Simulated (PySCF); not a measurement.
**H2O (water) at BLYP/aug-cc-pVTZ**

What is the vertical electron affinity of H2O (water) at BLYP/aug-cc-pVTZ? 

The results are computed with PySCF 2.14.0.

2 further runs of the same task are left out: 1 that didn't finish, 1 set aside as unsound or not needed. Runs told in other sessions of the task aren't counted.

**Experimental background.**

From NIST CCCBDB, for the gas: dipole moment 1.85 D.

How close the calculation comes is told below.

**1. The system as given**

H2O has 3 atoms, charge 0, and is taken as a singlet. As SMILES, `O`. The shape is that of a PBE0-D4/def2-TZVP optimisation.

Bond lengths: O1–H2 0.960 Å, O1–H3 0.960 Å. Angles: H2–O1–H3 105.1°.

**2. A single-point energy at BLYP/aug-cc-pVTZ**

The input, run.py:

```python
from pyscf import gto, dft

mol = gto.M(
    atom='''
O   -0.302700   0.200200  -0.140600
H    0.466500   0.548400   0.315300
H   -0.163800  -0.748600  -0.174700
''',
    max_memory=1860,
    basis='aug-cc-pvtz',
    verbose=4,
)

calc0 = dft.RKS(mol, xc='blyp')
calc0.grids.level = 5
calc0.conv_tol = 1e-10
calc0.kernel()
if not calc0.converged:
    calc0 = calc0.newton().run(calc0.mo_coeff, calc0.mo_occ)

etot = calc0.e_tot
print('E(%s) = %.9f' % ('BLYP', etot))
```

The run is started by

```bash
OMP_NUM_THREADS=1 python run.py
```

Standard output:

```text
PySCF version 2.14.0

[INPUT] num. atoms = 3
[INPUT] num. electrons = 10
[INPUT] charge = 0
[INPUT] spin (= nelec alpha-beta = 2S) = 0
[INPUT] symmetry False subgroup None
[INPUT] Mole.unit = angstrom
[INPUT] Symbol           X                Y                Z      unit          X                Y                Z       unit  Magmom
[INPUT]  1 O     -0.302700000000   0.200200000000  -0.140600000000 AA   -0.572020097906   0.378323170138  -0.265695493114 Bohr   0.0
[INPUT]  2 H      0.466500000000   0.548400000000   0.315300000000 AA    0.881557237110   1.036325806711   0.595830647075 Bohr   0.0
[INPUT]  3 H     -0.163800000000  -0.748600000000  -0.174700000000 AA   -0.309537139204  -1.414648976849  -0.330135153962 Bohr   0.0

nuclear repulsion = 9.17130075880099
number of shells = 31
number of NR pGTOs = 108
number of NR cGTOs = 92
basis = aug-cc-pvtz
ecp = {}

******** <class 'pyscf.dft.rks.RKS'> ********
method = RKS
initial guess = minao
damping factor = 0
level_shift factor = 0
DIIS = <class 'pyscf.scf.diis.CDIIS'>
diis_start_cycle = 1
diis_space = 8
diis_damp = 0
SCF conv_tol = 1e-10
SCF conv_tol_grad = None
SCF max_cycles = 50
direct_scf = True
direct_scf_tol = 1e-13
XC library pyscf.dft.libxc version 7.0.0
    S. Lehtola, C. Steigemann, M. J.T. Oliveira, and M. A.L. Marques.,  SoftwareX 7, 1–5 (2018)
XC functionals = blyp
    A. D. Becke.,  Phys. Rev. A 38, 3098 (1988)
    C. Lee, W. Yang, and R. G. Parr.,  Phys. Rev. B 37, 785 (1988)
    B. Miehlich, A. Savin, H. Stoll, and H. Preuss.,  Chem. Phys. Lett. 157, 200 (1989)
radial grids:
    Treutler-Ahlrichs [JCP 102, 346 (1995); DOI:10.1063/1.469408] (M4) radial grids

becke partition: Becke, JCP 88, 2547 (1988); DOI:10.1063/1.454033
pruning grids: <function nwchem_prune>
grids dens level: 5
symmetrized grids: False
atomic radii adjust function: <function treutler_atomic_radii_adjust>
small_rho_cutoff = 0
Set gradient conv threshold to 1e-05
Initial guess from minao.
tot grids = 90064
init E= -76.3993656771582
  HOMO = -0.400344213439038  LUMO = -0.0484755761455329  gap/eV = 9.57483
cycle= 1 E= -76.329885943612  delta_E= 0.0695  |g|= 0.826  |ddm|= 0.839
  HOMO = -0.0795407039879592  LUMO = -0.0161383701364137  gap/eV = 1.72527
cycle= 2 E= -75.7194745155406  delta_E= 0.61  |g|= 1.91  |ddm|= 1.06
  HOMO = -0.291087971335784  LUMO = -0.043914779469695  gap/eV = 6.72593
cycle= 3 E= -76.4476190954859  delta_E= -0.728  |g|= 0.0762  |ddm|= 0.786
  HOMO = -0.262407763496796  LUMO = -0.0377036549754397  gap/eV = 6.11451
cycle= 4 E= -76.4490115127423  delta_E= -0.00139  |g|= 0.0151  |ddm|= 0.053
  HOMO = -0.26426468632509  LUMO = -0.0387736584140743  gap/eV = 6.13592
cycle= 5 E= -76.4490481928601  delta_E= -3.67e-05  |g|= 0.00369  |ddm|= 0.00675
  HOMO = -0.264780785023444  LUMO = -0.0388857753136538  gap/eV = 6.14692
cycle= 6 E= -76.4490509164286  delta_E= -2.72e-06  |g|= 0.000179  |ddm|= 0.00191
  HOMO = -0.264821520474241  LUMO = -0.0389011012891984  gap/eV = 6.14761
cycle= 7 E= -76.4490509219597  delta_E= -5.53e-09  |g|= 1.19e-05  |ddm|= 7.2e-05
  HOMO = -0.26482301438627  LUMO = -0.0389015789645271  gap/eV = 6.14764
cycle= 8 E= -76.4490509219834  delta_E= -2.37e-11  |g|= 1.3e-06  |ddm|= 4.59e-06
  HOMO = -0.264823540000247  LUMO = -0.0389016149723975  gap/eV = 6.14765
Extra cycle  E= -76.4490509219824  delta_E= 9.66e-13  |g|= 2.81e-06  |ddm|= 1.63e-06
converged SCF energy = -76.4490509219824
E(BLYP) = -76.449050922
```

Run time: 3.9 s. Hardware: 1 thread of Arm Neoverse V2, shared host; peak memory 0.42 GiB.

**3. The doublet anion at the same level**

The input, geometry.xyz:

```xyz
3
H2O
O     -0.302700     0.200200    -0.140600
H      0.466500     0.548400     0.315300
H     -0.163800    -0.748600    -0.174700
```

The input, calc.py:

```python
from pyscf import gto, dft

mol = gto.M(
    atom='geometry.xyz',
    verbose=3,
    max_memory=1860,
    basis='aug-cc-pvtz',
    spin=1,
    charge=-1,
)

mf = dft.UKS(mol)
mf.xc = 'blyp'
mf.grids.level = 5
mf.conv_tol = 1e-10
mf.kernel()
if not mf.converged:
    mf = mf.newton().run(mf.mo_coeff, mf.mo_occ)

e_tot = mf.e_tot
print('Final energy', e_tot)
```

The run is started by

```bash
OMP_NUM_THREADS=1 python calc.py
```

Standard output:

```text
WARN: HOMO -0.0484755761455311 >= LUMO -0.0484755761455276

converged SCF energy = -76.4299620823527  <S^2> = 0.75004694  2S+1 = 2.0000469
Final energy -76.42996208235272
```

Wall time 8.1 s (1 thread of Arm Neoverse V2, shared host); peak memory 0.43 GiB.

**4. Summary of results**

Level: BLYP/aug-cc-pVTZ.

| quantity | value |
| --- | --- |
| singlet H2O: total energy | -76.44905 Eh |
| singlet H2O: dipole moment | 1.79 D |
| singlet H2O: HOMO energy | -7.21 eV |
| singlet H2O: LUMO energy | -1.06 eV |
| singlet H2O: HOMO–LUMO gap | 6.15 eV |
| doublet anion: total energy | -76.42996 Eh |
| doublet anion: HOMO energy (highest over α and β) | 2.07 eV |
| doublet anion: LUMO energy (lowest over α and β) | 2.62 eV |
| doublet anion: ⟨S²⟩ | 0.750 |
| vertical electron affinity (to the doublet anion) | -0.519 eV |

What this shows: The anion lies 0.52 eV (50.1 kJ/mol) above the neutral: the electron isn't bound at this level, and such a value depends on the basis. Mulliken charges (singlet H2O) run from -0.32 on O1 to +0.16 on H2; in a basis this large or diffuse they mean little. At BLYP/aug-cc-pVTZ: Experiment gives 1.85 D for the dipole moment (NIST CCCBDB), so the computed value is 0.06 D (3 %) too low. The HOMO (doublet anion) lies at positive energy, 2.07 eV, from the functional's self-interaction, a short basis or an electron that isn't bound; only total energies against the neutral tell.
